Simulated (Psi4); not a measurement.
# A workflow on CH3N (methanimine)

We compute a geometry optimisation (PBEh-3c/def2-mSVP), then vibrational wavenumbers, then the energy (FNO-CCSD(T)/cc-pVTZ) of CH3N (methanimine). 

Program for the calculation: Psi4 1.11.

**Experimental background.**

NIST CCCBDB quotes, for the gas: dipole moment 2 D.

The runs below are set against these values where they give the same quantity.

## Step 1: Starting point

The species is CH3N (5 atoms), meant as a singlet with charge 0. As SMILES, `C=N`. The shape is that of a PBE0-D4/def2-TZVP optimisation. The run starts from this shape.

Bond lengths: C1–N2 1.261 Å, C1–H3 1.096 Å, C1–H4 1.092 Å, N2–H5 1.021 Å. Angles: C1–N2–H5 111.0°, N2–C1–H3 124.9°, N2–C1–H4 118.8°, H3–C1–H4 116.3°.

## Step 2: A structure relaxation at PBEh-3c/def2-mSVP (density fitting) (run 1)

job.dat reads:

```
memory 1600 mb

molecule geom {
  0 1
  C
  N 1 1.26057
  H 1 1.096289 2 124.89042
  H 1 1.091746 3 116.2758 2 179.9989
  H 2 1.020748 1 110.97286 4 179.99943
}

set {
  geom_maxiter 60
}

e_tot, wfn = opt('pbeh-3c', return_wfn=True)
```

Started as:

```bash
$ psi4 -n 1 job.dat job.out
```

job.out:

```text
[...]
  Running in c1 symmetry.
[...]
  Nuclear repulsion =   33.051912446804280
[...]
  Multiplicity = 1
[...]
  Nalpha       = 8
  Nbeta        = 8
[...]
    Number of basis functions: 36
[...]
   @DF-RKS iter   1:   -94.30496907329898   -4.06234e-01   1.31023e-02 DIIS/ADIIS
[...]
   @DF-RKS iter   7:   -94.41238993508462   -1.13687e-13   1.69984e-09 DIIS
[...]
  @DF-RKS Final Energy:   -94.41238993508462
   => Energetics <=
    Nuclear Repulsion Energy =             33.1169845352677186
    One-Electron Energy =                -192.3703457416895617
    Two-Electron Energy =                  72.6633937858883598
    DFT Exchange-Correlation Energy =      -7.8271681871745269
    Empirical Dispersion Energy =           0.0047456726234002
    VV10 Nonlocal Energy =                  0.0000000000000000
    Total Energy =                        -94.4123899350846187
[...]
  -Total Gradient:
     Atom            X                  Y                   Z
    ------   -----------------  -----------------  -----------------
       1        0.000006265168    -0.000027723105    -0.000376821515
       2       -0.000001890981     0.000070752461     0.000177485249
       3       -0.000002188823    -0.000070542510     0.000089975673
       4       -0.000002111336     0.000042070597     0.000050436302
       5       -0.000000073398    -0.000015289744     0.000058434216
[...]
    Final optimized geometry and variables:
    Molecular point group: c1
    Full point group: C1
    Geometry (in Angstrom), charge = 0, multiplicity = 1:
    C
    N             1    1.258904
    H             1    1.092527      2  125.657216
    H             1    1.087749      3  115.673235      2  179.996176
    H             2    1.016943      1  111.148896      4 -179.998346
    Psi4 run time: 0:00:08.90
[...]
```

On the terminal:

```text
Optimizer: Optimization complete!
```

Wall time 10 s (1 thread of Intel Xeon Platinum 8488C (Sapphire Rapids), shared host); peak memory 0.35 GiB.

Step by step:

| step | energy from the first frame kept (eV) | largest force (eV/Å) |
| --- | --- | --- |
| 0 | 0.0000 | 0.1690 |
| 1 | -0.0016 | 0.0343 |
| 2 | -0.0016 | 0.0194 |

After the run. Bond lengths: C1–N2 1.259 Å, C1–H3 1.093 Å, C1–H4 1.088 Å, N2–H5 1.017 Å. Angles: C1–N2–H5 111.1°, N2–C1–H3 125.7°, N2–C1–H4 118.7°, H3–C1–H4 115.7°.

## Step 3: Vibrational wavenumbers at PBEh-3c/def2-mSVP (density fitting) (run 2)

calc.dat reads:

```
memory 1600 MB

molecule {
  C
  N 1 R2
  H 1 R3 2 A3
  H 1 R4 3 A4 2 D4
  H 2 R5 1 A5 4 D5

  R2 = 1.258903
  R3 = 1.092528
  A3 = 125.65724
  R4 = 1.08775
  A4 = 115.67321
  D4 = 179.9963
  R5 = 1.016943
  A5 = 111.14892
  D5 = -179.9984
  symmetry c1
}

set {
  t 298.15
  rotational_symmetry_number 1
}

result = freq("pbeh-3c")
```

Started as:

```bash
$ psi4 -n 1 calc.dat calc.out
```

calc.out:

```text
[...]
  Running in c1 symmetry.
[...]
  Nuclear repulsion =   33.116990634481645
[...]
  Multiplicity = 1
[...]
  Nalpha       = 8
  Nbeta        = 8
[...]
    Number of basis functions: 36
[...]
   @DF-RKS iter   1:   -94.30506884376796   -3.99494e-01   1.31071e-02 DIIS/ADIIS
[...]
   @DF-RKS iter  10:   -94.41238837600821   -9.52127e-13   3.26418e-09 DIIS
[...]
  @DF-RKS Final Energy:   -94.41238837600821
   => Energetics <=
    Nuclear Repulsion Energy =             33.1250823698693537
    One-Electron Energy =                -192.3855428204682880
    Two-Electron Energy =                  72.6708950855506828
    DFT Exchange-Correlation Energy =      -7.8275707697501442
    Empirical Dispersion Energy =           0.0047477587901948
    VV10 Nonlocal Energy =                  0.0000000000000000
    Total Energy =                        -94.4123883760082094
[...]
  -Total Gradient:
     Atom            X                  Y                   Z
    ------   -----------------  -----------------  -----------------
       1        0.000006042954    -0.000205108112    -0.000661462045
       2       -0.000001818404     0.000265071989     0.000370961771
       3       -0.000002118407    -0.000011122576     0.000112239195
       4       -0.000002011631     0.000472537525     0.000536551306
       5       -0.000000093880    -0.000522082902    -0.000358778872
[...]
  ==> Harmonic Vibrational Analysis <==
[...]
  Freq [cm^-1]                1104.4917           1145.3551           1208.9942
[...]
  IR activ [km/mol]            42.5697             14.8895             56.9372
[...]
  Freq [cm^-1]                1407.0419           1548.3371           1809.5582
[...]
  IR activ [km/mol]            47.2978              7.8313             24.1511
[...]
  Freq [cm^-1]                3125.2100           3228.7655           3556.3042
[...]
```

Run time: 61 s. Hardware: 1 thread of Intel Xeon Platinum 8488C (Sapphire Rapids), shared host; peak memory 0.34 GiB.

## Step 4: A single-point energy at FNO-CCSD(T)/cc-pVTZ (run 3)

ch3n.in reads:

```
memory 1600 MB

molecule {
  C     -0.037081    -0.385410     0.037888
  N      0.622446     0.654014    -0.225664
  H     -1.085919    -0.414047     0.342413
  H      0.458461    -1.350838    -0.036858
  H      0.050525     1.488178    -0.119600
  units angstrom
  symmetry c1
}

set scf_type pk
set freeze_core true

e, wfn = energy('fno-ccsd(t)/cc-pVTZ', return_wfn=True)
```

Started as:

```bash
$ psi4 ch3n.in ch3n.out -n 1
```

ch3n.out:

```text
[...]
  Running in c1 symmetry.
[...]
  Nuclear repulsion =   33.116985803100057
[...]
  Multiplicity = 1
[...]
  Nalpha       = 8
  Nbeta        = 8
[...]
    Number of basis functions: 102
[...]
   @RHF iter   1:   -94.00251921137149   -6.54468e-01   3.53422e-03 ADIIS/DIIS
[...]
   @RHF iter  11:   -94.06803664012804   -1.38414e-11   5.16444e-09 DIIS
[...]
  @RHF Final Energy:   -94.06803664012804
   => Energetics <=
    Nuclear Repulsion Energy =             33.1169858031000572
    One-Electron Energy =                -192.2379468579856052
    Two-Electron Energy =                  65.0529244147575127
    Total Energy =                        -94.0680366401280423
[...]
 Multipole Moments:
 ------------------------------------------------------------------------------------
     Multipole            Electronic (a.u.)      Nuclear  (a.u.)        Total (a.u.)
 ------------------------------------------------------------------------------------
 L = 1.  Multiply by 2.5417464519 to convert [e a0] to [Debye]
 Dipole X            :          0.4968741           -1.2869611           -0.7900871
 Dipole Y            :          0.4615378           -0.6730923           -0.2115545
 Dipole Z            :         -0.1758998            0.4186945            0.2427947
 Magnitude           :                                                    0.8531953
[...]
      * MP2 total energy:                    -94.438411743031
[...]
      * MP2 total energy:                    -94.438411743031
[...]
      * MP3 total energy:                    -94.452881554591
[...]
      * CCSD total energy:                   -94.455848910628
[...]
      * CCSD(T) total energy                 -94.472309039762
[...]
```

Wall time 22 s (1 thread of Intel Xeon Platinum 8488C (Sapphire Rapids), shared host); peak memory 1 GiB.

## Step 5: Outcome

| quantity | value |
| --- | --- |
| run 1, PBEh-3c/def2-mSVP: total energy at the end | -94.41239 Eh |
| run 1, PBEh-3c/def2-mSVP: dipole moment | 2.02 D |
| run 1, PBEh-3c/def2-mSVP: HOMO energy | -8.75 eV |
| run 1, PBEh-3c/def2-mSVP: LUMO energy | 0.68 eV |
| run 1, PBEh-3c/def2-mSVP: HOMO–LUMO gap | 9.43 eV |
| run 2, PBEh-3c/def2-mSVP: lowest harmonic wavenumber | 1104 cm⁻¹ |
| run 2, PBEh-3c/def2-mSVP: highest harmonic wavenumber | 3556 cm⁻¹ |
| run 2, PBEh-3c/def2-mSVP: zero-point energy | 108.5 kJ/mol |
| run 2, PBEh-3c/def2-mSVP: ideal-gas entropy at 298.15 K (symmetry number 1 as used) | 54.2 cal/(mol K) |
| run 3, FNO-CCSD(T)/cc-pVTZ: total energy | -94.47231 Eh |
| run 3, FNO-CCSD(T)/cc-pVTZ: HOMO energy (Hartree–Fock orbitals) | -11.66 eV |
| run 3, FNO-CCSD(T)/cc-pVTZ: LUMO energy (Hartree–Fock orbitals) | 3.97 eV |
| run 3, FNO-CCSD(T)/cc-pVTZ: HOMO–LUMO gap (Hartree–Fock orbitals) | 15.63 eV |
| run 3, FNO-CCSD(T)/cc-pVTZ: correlation energy (2 core orbitals frozen) | -404.3 mEh |
| run 3, FNO-CCSD(T)/cc-pVTZ: (T) correction | -16.46 mEh |
| run 3, FNO-CCSD(T)/cc-pVTZ: T1 diagnostic | 0.012 |

What this shows: The optimisation (run 1, PBEh-3c/def2-mSVP) took 3 steps and changed the energy by -0.002 eV. All 9 modes (run 2, PBEh-3c/def2-mSVP) are real, so the shape is a minimum at this level. At PBEh-3c/def2-mSVP: The measured dipole moment is 2.00 D (NIST CCCBDB); the computed value is 0.02 D (1.0 %) too high. The triples (run 3, FNO-CCSD(T)/cc-pVTZ) make up 4.1 % of the correlation energy.
